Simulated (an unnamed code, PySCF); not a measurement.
PBE against other levels and measurement: zinc-blende CdS (metastable phase)

Programs: unnamed code, PySCF.

For which of these properties of zinc-blende CdS (metastable phase) does PBE miss the measurement, in which direction and by how much: lattice constant a, cohesive energy, band gap?

PBE is well off the measurement for the lattice constant a (+1.63 %); cohesive energy (-0.37 eV/atom); band gap (-1.33 eV, at least halved by HSE06, PBE0).

| property | PBE | LDA | HSE06 | PBE0 | reference | PBE less reference |
|---|---|---|---|---|---|---|
| equilibrium lattice constant a (Å) | 5.927 | 5.757 | 5.886 | 5.881 | 5.832* | +1.63 % |
| bulk modulus (GPa) | 53.4 | 68.0 | 59.4 | 60.2 | – | – |
| cohesive energy (eV/atom), PBE from PySCF with GTH pseudopotentials, other levels from the unnamed code with PAW | 2.50 | 3.33 | 2.63 | 2.63 | 2.87 | -0.37 eV/atom |
| band gap (eV), at the measured cell, all with SOC | 1.15 (direct) | 0.87 | 2.16 | 2.79 | 2.48 | -1.33 eV |
| zone-centre TO phonon frequency (cm⁻¹) | 216 | 244 | 227 | 228 | – | – |
| elastic constant C11 (GPa) | 66.6 | 81.7 | 73.5 | 74.3 | – | – |
| elastic constant C44 (GPa) | 25.8 | 27.8 | 27.8 | 27.8 | – | – |
| polycrystal shear modulus (GPa) | 17.5 | 18.6 | 18.8 | 18.9 | – | – |
| formation enthalpy (eV/atom) | -0.658 | -0.634 | – | – | – | – |

Where no measured value is used, PBE differs from HSE06 by -10.1 % in the bulk modulus; from HSE06 by -4.8 % in the zone-centre TO phonon frequency; from HSE06 by -9.4 % in the elastic constant C11; from HSE06 by -7.2 % in the elastic constant C44; from HSE06 by -6.9 % in the Voigt–Reuss–Hill shear modulus; from LDA by -0.024 eV/atom in the formation enthalpy.

A star marks values at room or unstated temperature without corrections; heat and zero-point motion as a rule enlarge cells and lower moduli and gaps.

Low-temperature values still hold zero-point motion unless their source removed it.

Called good within 0.10 eV/atom for the cohesive energy (and 5 % of it), 0.10 eV for the band gap (and a fifth of it).

Called well off beyond 0.25 eV/atom for the cohesive energy, 0.43 eV for the band gap (bounds picked here from the quality of each reference); against an uncorrected reference the lattice constant a is called beyond 0.5 % where a correction would as a rule widen the miss, else beyond 3 %.

Differences are worked out from the printed values.

The references are measured values: lattice constant a room temperature, cohesive energy corrected to a static lattice, band gap low temperature.

Unless a row names a cell, each level is at its own relaxed cell.

Density-functional gaps are differences of (generalised) Kohn–Sham levels.

The unnamed code's density-functional and Hartree–Fock values are scalar-relativistic unless marked +SOC, with PAW data made under PBE.

References as tabulated in arXiv:1206.3780; Albrecht et al. (1997), arXiv:cond-mat/9706128.
